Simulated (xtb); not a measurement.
xtb input (GFN2-xTB):

```bash
xtb mol.xyz --gfn 2 --sp --chrg 1 --uhf 0
```
mol.xyz:
```
2

N     -0.00000000    -0.00000000    -0.61062678
O      0.00000000     0.00000000     0.53429844
```

Output:

```
           -------------------------------------------------
          |                Calculation Setup                |
           -------------------------------------------------

           -------------------------------------------------
          |                 G F N 2 - x T B                 |
           -------------------------------------------------

        Reference                      10.1021/acs.jctc.8b01176
      * Hamiltonian:
        H0-scaling (s, p, d)           1.850000    2.230000    2.230000
        zeta-weighting                 0.500000
      * Dispersion:
        s8                             2.700000
        a1                             0.520000
        a2                             5.000000
        s9                             5.000000
      * Repulsion:
        kExp                           1.500000    1.000000
        rExp                           1.000000
      * Coulomb:
        alpha                          2.000000
        third order                    shell-resolved
        anisotropic                    true
        a3                             3.000000
        a5                             4.000000
        cn-shift                       1.200000
        cn-exp                         4.000000
        max-rad                        5.000000

          ...................................................
          :                      SETUP                      :
          :.................................................:
          :  # basis functions                   8          :
          :  # atomic orbitals                   8          :
          :  # shells                            4          :
          :  # electrons                        10          :
          :  max. iterations                   250          :
          :  Hamiltonian                  GFN2-xTB          :
          :  restarted?                      false          :
          :  GBSA solvation                  false          :
          :  PC potential                    false          :
          :  electronic temp.          300.0000000     K    :
          :  accuracy                    1.0000000          :
          :  -> integral cutoff          0.2500000E+02      :
          :  -> integral neglect         0.1000000E-07      :
          :  -> SCF convergence          0.1000000E-05 Eh   :
          :  -> wf. convergence          0.1000000E-03 e    :
          :  Broyden damping             0.4000000          :
          :  net charge                          1          :
          :  unpaired electrons                  0          :
          ...................................................

 iter      E             dE          RMSdq      gap      omega  full diag
   1     -6.2791816 -0.627918E+01  0.112E+01    4.71       0.0  T
   2     -6.3000856 -0.209040E-01  0.541E+00    4.62       1.0  T
   3     -6.3028387 -0.275313E-02  0.324E+00    4.23       1.0  T
   4     -6.3050759 -0.223720E-02  0.316E-01    4.07       1.0  T
   5     -6.3050781 -0.215450E-05  0.584E-02    4.10       1.2  T
   6     -6.3050782 -0.137072E-06  0.157E-02    4.09       4.5  T
   7     -6.3050782 -0.172298E-07  0.110E-03    4.09      64.3  T
   8     -6.3050782 -0.115339E-08  0.372E-05    4.09    1902.2  T
   9     -6.3050782 -0.319744E-13  0.664E-06    4.09   10645.7  T

   *** convergence criteria satisfied after 9 iterations ***

         #    Occupation            Energy/Eh            Energy/eV
      -------------------------------------------------------------
         1        2.0000           -1.2162522             -33.0959
         2        2.0000           -1.0590368             -28.8179
         3        2.0000           -1.0378762             -28.2420
         4        2.0000           -1.0378762             -28.2420
         5        2.0000           -0.9047236             -24.6188 (HOMO)
         6                         -0.7542721             -20.5248 (LUMO)
         7                         -0.7542721             -20.5248
         8                          0.0619997               1.6871
      -------------------------------------------------------------
                  HL-Gap            0.1504515 Eh            4.0940 eV
             Fermi-level           -0.8294978 Eh          -22.5718 eV

 SCC (total)                   0 d,  0 h,  0 min,  0.001 sec
 SCC setup                      ...        0 min,  0.000 sec (  6.065%)
 Dispersion                     ...        0 min,  0.000 sec (  1.679%)
 classical contributions        ...        0 min,  0.000 sec (  0.899%)
 integral evaluation            ...        0 min,  0.000 sec ( 11.882%)
 iterations                     ...        0 min,  0.001 sec ( 58.245%)
 molecular gradient             ...        0 min,  0.000 sec ( 14.731%)
 printout                       ...        0 min,  0.000 sec (  6.038%)

         :::::::::::::::::::::::::::::::::::::::::::::::::::::
         ::                     SUMMARY                     ::
         :::::::::::::::::::::::::::::::::::::::::::::::::::::
         :: total energy              -6.272854976196 Eh    ::
         :: gradient norm              0.287353652239 Eh/a0 ::
         :: HOMO-LUMO gap              4.093994218656 eV    ::
         ::.................................................::
         :: SCC energy                -6.305078212269 Eh    ::
         :: -> isotropic ES            0.211891905985 Eh    ::
         :: -> anisotropic ES         -0.012978035250 Eh    ::
         :: -> anisotropic XC          0.017846330144 Eh    ::
         :: -> dispersion             -0.000147094125 Eh    ::
         :: repulsion energy           0.032223236073 Eh    ::
         :: add. restraining           0.000000000000 Eh    ::
         :: total charge               1.000000000000 e     ::
         :::::::::::::::::::::::::::::::::::::::::::::::::::::

           -------------------------------------------------
          |                Property Printout                |
           -------------------------------------------------

    * Orbital Energies and Occupations

         #    Occupation            Energy/Eh            Energy/eV
      -------------------------------------------------------------
         1        2.0000           -1.2162522             -33.0959
         2        2.0000           -1.0590368             -28.8179
         3        2.0000           -1.0378762             -28.2420
         4        2.0000           -1.0378762             -28.2420
         5        2.0000           -0.9047236             -24.6188 (HOMO)
         6                         -0.7542721             -20.5248 (LUMO)
         7                         -0.7542721             -20.5248
         8                          0.0619997               1.6871
      -------------------------------------------------------------
                  HL-Gap            0.1504515 Eh            4.0940 eV
             Fermi-level           -0.8294978 Eh          -22.5718 eV

     #   Z          covCN         q      C6AA      α(0)
     1   7 N        0.923     0.628    12.618     5.133
     2   8 O        0.923     0.372    10.938     4.435

 Mol. C6AA /au·bohr⁶  :         46.985349
 Mol. C8AA /au·bohr⁸  :        993.451238
 Mol. α(0) /au        :          9.568132

Wiberg/Mayer (AO) data.
largest (>0.10) Wiberg bond orders for each atom

 ---------------------------------------------------------------------------
     #   Z sym  total        # sym  WBO       # sym  WBO       # sym  WBO
 ---------------------------------------------------------------------------
     1   7 N    2.867 --     2 O    2.867
     2   8 O    2.867 --     1 N    2.867
 ---------------------------------------------------------------------------

Topologies differ in total number of bonds
Note: The following floating-point exceptions are signalling: IEEE_DENORMAL
normal termination of xtb
Writing topology from bond orders to xtbtopo.mol

molecular dipole:
                 x           y           z       tot (Debye)
 q only:        0.000       0.000      -0.349
   full:       -0.000       0.000      -0.109       0.278
molecular quadrupole (traceless):
                xx          xy          yy          xz          yz          zz
 q only:       -0.608       0.000      -0.608       0.000       0.000       1.215
  q+dip:       -0.419       0.000      -0.419      -0.000      -0.000       0.838
   full:        0.239      -0.000       0.239      -0.000      -0.000      -0.479

           -------------------------------------------------
          | TOTAL ENERGY               -6.272854976196 Eh   |
          | GRADIENT NORM               0.287353652239 Eh/α |
          | HOMO-LUMO GAP               4.093994218656 eV   |
           -------------------------------------------------

------------------------------------------------------------------------
------------------------------------------------------------------------
 total:
 SCF:
```

This state (charge 1, singlet) is run at the relaxed geometry of the species with charge 0 and multiplicity 2.
